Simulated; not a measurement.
# B2SiH (quartet): geometry optimisation

Where does this start of B2SiH (quartet) end when it is relaxed?

Computed with an electronic-structure code, Gaussian basis. Level: UKS PBE0/def2-TZVP.

## 1. Where the work starts

4 atoms, charge 0, spin multiplicity 4.

Atoms are counted from 1 here; the program's logs count them from 0.

Bond lengths: B1–Si2 1.825 Å, Si2–B3 1.847 Å, B3–H4 1.175 Å. Angles: B1–Si2–B3 177.7°, Si2–B3–H4 136.2°.

The start was built by rule and, where that kept it together, relaxed with GFN2-xTB. Sticks and bond lists go by distance. 

## 2. Relaxation

The input, in.yaml:

```yaml
crystal:
  periodic: [false, false, false]
  atoms:
    - {symbol: B, position_ang: [-2.506260, -0.225467, -0.002037]}
    - {symbol: Si, position_ang: [-0.682252, -0.175735, -0.000963]}
    - {symbol: B, position_ang: [1.164776, -0.200162, -0.000813]}
    - {symbol: H, position_ang: [2.023735, 0.601363, 0.003812]}
basis:
  gaussian: {orbitals: def2-TZVP}
magnetization: {spin_polarized: true, initial_magnetization: 3}
hamiltonian: {xc: pbe0}
relax: {f_tol: 0.004, max_steps: 80}
```

Launch:

```
$ dft run in.yaml --threads 1 --pin off --events-out ev --progress --plain --max-ram 2176MiB
```

Standard output:

```text
Functional definition: PBE0
  name "PBE0"
  cite "Adamo & Barone, J. Chem. Phys. 110, 6158 (1999) doi:10.1063/1.478522"
  cite "Perdew, Burke & Ernzerhof, Phys. Rev. Lett. 77, 3865 (1996) doi:10.1103/PhysRevLett.77.3865"
  parent pbe
  parameter a = 0.25
  parameter kappa = 0.804
  parameter beta = 0.06672455060314922
  exchange = (1 - a)*pbe_x(kappa = kappa, mu = beta*pi^2/3) + a*exact_x
  correlation = pbe_c(beta = beta)
650 factors; their error is unknown
mean field evaluation 1: about -9231.0942 eV, gradient 1.5e1 eV
mean field evaluation 2: about -9228.1400 eV, gradient 2.3e1 eV
mean field evaluation 4: about -9232.9963 eV, gradient 1.9e0 eV
mean field evaluation 8: about -9233.1192 eV, gradient 1.3e-1 eV
mean field evaluation 16: about -9233.1527 eV, gradient 9.1e-3 eV
mean field evaluation 32: about -9233.5015 eV, gradient 2.9e-5 eV
mean field -9233.50153492 eV, -339.3249227164 hartree, gradient 9.1e-6 eV, S^2 3.929169; 6 other end points of the search recorded, 0 dependent functions left out
the calculation of the forces begins
reference -9233.50156525 eV, -339.3249238309 hartree; 14, 11 occupied and 91, 94 virtual orbitals, 650 factors
relax step   1: F+E_penalty+E_count = -9233.50153492 eV  Δ(F+E_penalty+E_count) = +0.000e0 eV  max|allowed force component| = 3.646e-1 eV/Å  Δτ_max = 0.0000 Å  (159 SCF iters, accepted)
these checks for a lower state are left out or cut short: starts, cluster_reference, orbital_swaps, neighbouring_geometries, increment
650 factors; their error is unknown
mean field -9233.52921602 eV, -339.3259399777 hartree, gradient 7.1e-6 eV, S^2 3.933540; 0 other end points of the search recorded, 0 dependent functions left out
the calculation of the forces begins
reference -9233.52924645 eV, -339.3259410962 hartree; 14, 11 occupied and 91, 94 virtual orbitals, 650 factors
relax step   2: F+E_penalty+E_count = -9233.52921602 eV  Δ(F+E_penalty+E_count) = -2.768e-2 eV  max|allowed force component| = 2.842e-1 eV/Å  Δτ_max = 0.0600 Å  (54 SCF iters, accepted)
these checks for a lower state are left out or cut short: starts, cluster_reference, orbital_swaps, neighbouring_geometries, increment
650 factors; their error is unknown
mean field evaluation 64: about -9233.5568 eV, gradient 2.9e-2 eV
mean field -9233.59037154 eV, -339.3281874018 hartree, gradient 1.1e-8 eV, S^2 3.944117; 0 other end points of the search recorded, 0 dependent functions left out
the calculation of the forces begins
reference -9233.59040221 eV, -339.3281885288 hartree; 14, 11 occupied and 91, 94 virtual orbitals, 650 factors
relax step   3: F+E_penalty+E_count = -9233.59037154 eV  Δ(F+E_penalty+E_count) = -6.116e-2 eV  max|allowed force component| = 5.298e-1 eV/Å  Δτ_max = 0.1999 Å  (120 SCF iters, accepted)
[... from here on, the SCF cycles and remarks between the steps are left out ...]
relax step   4: F+E_penalty+E_count = -9233.56320557 eV  Δ(F+E_penalty+E_count) = +2.717e-2 eV  max|allowed force component| = 2.076e0 eV/Å  Δτ_max = 0.1300 Å  (209 SCF iters, rejected (line search))
relax step   5: F+E_penalty+E_count = -9233.60181077 eV  Δ(F+E_penalty+E_count) = -1.144e-2 eV  max|allowed force component| = 9.328e-2 eV/Å  Δτ_max = 0.0636 Å  (121 SCF iters, accepted)
relax step   6: F+E_penalty+E_count = -9233.60472101 eV  Δ(F+E_penalty+E_count) = -2.910e-3 eV  max|allowed force component| = 7.928e-2 eV/Å  Δτ_max = 0.0601 Å  (250 SCF iters, accepted)
relax step   7: F+E_penalty+E_count = -9233.60564921 eV  Δ(F+E_penalty+E_count) = -9.282e-4 eV  max|allowed force component| = 1.897e-2 eV/Å  Δτ_max = 0.0210 Å  (198 SCF iters, accepted)
relax step   8: F+E_penalty+E_count = -9233.60595550 eV  Δ(F+E_penalty+E_count) = -3.063e-4 eV  max|allowed force component| = 3.545e-2 eV/Å  Δτ_max = 0.0139 Å  (199 SCF iters, accepted)
relax step   9: F+E_penalty+E_count = -9233.60649540 eV  Δ(F+E_penalty+E_count) = -5.399e-4 eV  max|allowed force component| = 3.167e-2 eV/Å  Δτ_max = 0.0154 Å  (146 SCF iters, accepted)
relax step  10: F+E_penalty+E_count = -9233.60795267 eV  Δ(F+E_penalty+E_count) = -1.457e-3 eV  max|allowed force component| = 4.721e-2 eV/Å  Δτ_max = 0.0282 Å  (131 SCF iters, accepted)
relax step  11: F+E_penalty+E_count = -9233.61592855 eV  Δ(F+E_penalty+E_count) = -7.976e-3 eV  max|allowed force component| = 1.285e-1 eV/Å  Δτ_max = 0.0715 Å  (128 SCF iters, accepted)
relax step  12: F+E_penalty+E_count = -9233.63263387 eV  Δ(F+E_penalty+E_count) = -1.671e-2 eV  max|allowed force component| = 3.115e-1 eV/Å  Δτ_max = 0.1079 Å  (72 SCF iters, accepted)
relax step  13: F+E_penalty+E_count = -9233.71034386 eV  Δ(F+E_penalty+E_count) = -7.771e-2 eV  max|allowed force component| = 5.504e-1 eV/Å  Δτ_max = 0.1953 Å  (74 SCF iters, accepted)
relax step  14: F+E_penalty+E_count = -9233.80195738 eV  Δ(F+E_penalty+E_count) = -9.161e-2 eV  max|allowed force component| = 4.799e-1 eV/Å  Δτ_max = 0.1919 Å  (62 SCF iters, accepted)
relax step  15: F+E_penalty+E_count = -9233.85022326 eV  Δ(F+E_penalty+E_count) = -4.827e-2 eV  max|allowed force component| = 9.880e-1 eV/Å  Δτ_max = 0.1951 Å  (53 SCF iters, accepted)
relax step  16: F+E_penalty+E_count = -9233.90740927 eV  Δ(F+E_penalty+E_count) = -5.719e-2 eV  max|allowed force component| = 5.333e-1 eV/Å  Δτ_max = 0.1864 Å  (56 SCF iters, accepted)
relax step  17: F+E_penalty+E_count = -9233.91027993 eV  Δ(F+E_penalty+E_count) = -2.871e-3 eV  max|allowed force component| = 3.463e-1 eV/Å  Δτ_max = 0.1381 Å  (73 SCF iters, accepted)
relax step  18: F+E_penalty+E_count = -9233.92089015 eV  Δ(F+E_penalty+E_count) = -1.061e-2 eV  max|allowed force component| = 1.907e-1 eV/Å  Δτ_max = 0.0459 Å  (53 SCF iters, accepted)
relax step  19: F+E_penalty+E_count = -9233.92231616 eV  Δ(F+E_penalty+E_count) = -1.426e-3 eV  max|allowed force component| = 3.934e-2 eV/Å  Δτ_max = 0.0107 Å  (52 SCF iters, accepted)
relax step  20: F+E_penalty+E_count = -9233.92522516 eV  Δ(F+E_penalty+E_count) = -2.909e-3 eV  max|allowed force component| = 8.287e-2 eV/Å  Δτ_max = 0.0398 Å  (69 SCF iters, accepted)
relax step  21: F+E_penalty+E_count = -9233.90057717 eV  Δ(F+E_penalty+E_count) = +2.465e-2 eV  max|allowed force component| = 7.400e-1 eV/Å  Δτ_max = 0.1951 Å  (56 SCF iters, rejected (line search))
relax step  22: F+E_penalty+E_count = -9233.92713173 eV  Δ(F+E_penalty+E_count) = -1.907e-3 eV  max|allowed force component| = 8.404e-2 eV/Å  Δτ_max = 0.0309 Å  (48 SCF iters, accepted)
relax step  23: F+E_penalty+E_count = -9233.93116889 eV  Δ(F+E_penalty+E_count) = -4.037e-3 eV  max|allowed force component| = 2.819e-1 eV/Å  Δτ_max = 0.0980 Å  (69 SCF iters, accepted)
relax step  24: F+E_penalty+E_count = -9233.94940852 eV  Δ(F+E_penalty+E_count) = -1.824e-2 eV  max|allowed force component| = 4.863e-1 eV/Å  Δτ_max = 0.0934 Å  (52 SCF iters, accepted)
relax step  25: F+E_penalty+E_count = -9234.27689936 eV  Δ(F+E_penalty+E_count) = -3.275e-1 eV  max|allowed force component| = 1.691e0 eV/Å  Δτ_max = 0.1949 Å  (60 SCF iters, accepted)
relax step  26: F+E_penalty+E_count = -9235.04801104 eV  Δ(F+E_penalty+E_count) = -7.711e-1 eV  max|allowed force component| = 1.601e0 eV/Å  Δτ_max = 0.1945 Å  (43 SCF iters, accepted)
relax step  27: F+E_penalty+E_count = -9235.53319282 eV  Δ(F+E_penalty+E_count) = -4.852e-1 eV  max|allowed force component| = 1.277e0 eV/Å  Δτ_max = 0.1906 Å  (53 SCF iters, accepted)
relax step  28: F+E_penalty+E_count = -9235.58447052 eV  Δ(F+E_penalty+E_count) = -5.128e-2 eV  max|allowed force component| = 3.628e-1 eV/Å  Δτ_max = 0.2000 Å  (62 SCF iters, accepted)
relax step  29: F+E_penalty+E_count = -9235.59464890 eV  Δ(F+E_penalty+E_count) = -1.018e-2 eV  max|allowed force component| = 3.332e-1 eV/Å  Δτ_max = 0.1126 Å  (63 SCF iters, accepted)
relax step  30: F+E_penalty+E_count = -9235.59455009 eV  Δ(F+E_penalty+E_count) = +9.882e-5 eV  max|allowed force component| = 1.389e-1 eV/Å  Δτ_max = 0.0407 Å  (61 SCF iters, rejected (line search))
relax step  31: F+E_penalty+E_count = -9235.59867265 eV  Δ(F+E_penalty+E_count) = -4.024e-3 eV  max|allowed force component| = 2.209e-2 eV/Å  Δτ_max = 0.0178 Å  (68 SCF iters, accepted)
relax step  32: F+E_penalty+E_count = -9235.59871383 eV  Δ(F+E_penalty+E_count) = -4.118e-5 eV  max|allowed force component| = 8.356e-3 eV/Å  Δτ_max = 0.0022 Å  (55 SCF iters, accepted)
these checks for a lower state are left out or cut short: starts, cluster_reference, orbital_swaps, neighbouring_geometries, increment
650 factors; their error is unknown
mean field -9235.59871820 eV, -339.4019927801 hartree, gradient 1.1e-5 eV, S^2 3.759441; 0 other end points of the search recorded, 0 dependent functions left out
the calculation of the forces begins
reference -9235.59874667 eV, -339.4019938263 hartree; 14, 11 occupied and 91, 94 virtual orbitals, 650 factors
relax step  33: F+E_penalty+E_count = -9235.59871820 eV  Δ(F+E_penalty+E_count) = -4.370e-6 eV  max|allowed force component| = 1.429e-3 eV/Å  Δτ_max = 0.0006 Å  (55 SCF iters, accepted)
650 factors; their error is unknown
mean field evaluation 480: about -9235.4902 eV, gradient 3.1e0 eV
mean field -9235.59871820 eV, -339.4019927801 hartree, gradient 1.2e-5 eV, S^2 3.759441; 3 other end points of the search recorded, 0 dependent functions left out
the calculation of the forces begins
reference -9235.59874667 eV, -339.4019938263 hartree; 14, 11 occupied and 91, 94 virtual orbitals, 650 factors
Total energy: -9235.59874667 eV, -339.4019938263 hartree
Atom 0 at    -1.076166    -0.541366    -0.545854 Å, force     0.000700    -0.000639    -0.000999 eV/Å
Atom 1 at    -0.994004     0.652089     1.050921 Å, force    -0.000827     0.000978     0.001429 eV/Å
Atom 2 at     0.482557     0.024678    -0.049718 Å, force     0.001164    -0.000067    -0.000171 eV/Å
Atom 3 at     1.587612    -0.135402    -0.455349 Å, force    -0.001037    -0.000272    -0.000258 eV/Å
Dipole moment:     0.109230     0.112382     0.132843 e Å
```

It took 2.7 min on 1 thread of Intel Xeon 6975P-C, shared host; peak memory 0.25 GiB.

Energy and force along the way: (the energy doesn't fall at every step)

```tsv
step	energy from step 1 (eV)	largest force component (eV/Å)
1	0.0000	0.3646
2	-0.0277	0.2842
3	-0.0888	0.5298
4	-0.0617	2.0758
5	-0.1003	0.0933
6	-0.1032	0.0793
7	-0.1041	0.0190
8	-0.1044	0.0354
9	-0.1050	0.0317
10	-0.1064	0.0472
11	-0.1144	0.1285
12	-0.1311	0.3115
13	-0.2088	0.5504
14	-0.3004	0.4799
15	-0.3487	0.9880
16	-0.4059	0.5333
17	-0.4087	0.3463
18	-0.4194	0.1907
19	-0.4208	0.0393
20	-0.4237	0.0829
21	-0.3990	0.7400
22	-0.4256	0.0840
23	-0.4296	0.2819
24	-0.4479	0.4863
25	-0.7754	1.6908
26	-1.5465	1.6010
27	-2.0317	1.2767
28	-2.0829	0.3628
29	-2.0931	0.3332
30	-2.0930	0.1389
31	-2.0971	0.0221
32	-2.0972	0.0084
33	-2.0972	0.0014
```

Bond lengths before and after, largest changes first:

```tsv
bond	before (Å)	after (Å)	change (Å)
B1–B3	3.671	1.731	-1.940
B1–Si2	1.825	1.995	+0.171
Si2–B3	1.847	1.946	+0.098
B3–H4	1.175	1.188	+0.013
```

Mulliken charges at the end point, from the report:

```tsv
atom	value (e)
B1	-0.08
Si2	0.03
B3	-0.02
H4	0.07
```

At the end: Bond lengths: B1–Si2 1.995 Å, B1–B3 1.731 Å, Si2–B3 1.946 Å, B3–H4 1.188 Å. Angles: Si2–B1–B3 62.5°, B1–Si2–B3 52.1°, B1–B3–Si2 65.4°, B1–B3–H4 134.1°, Si2–B3–H4 160.5°.

## 3. Results

```
                  quantity          value
                     steps             33
             energy gained       2.097 eV
shift from the start (rms)        1.081 Å
              total energy  -9235.5987 eV
             dipole moment         0.99 D
                      ⟨S²⟩          3.759
```

By distance, B1–B3 formed. B1–B3 went from 3.671 to 1.731 Å. No vibrations were run, so this is a stationary point, not a proven minimum, and this spin need not be the ground state's.
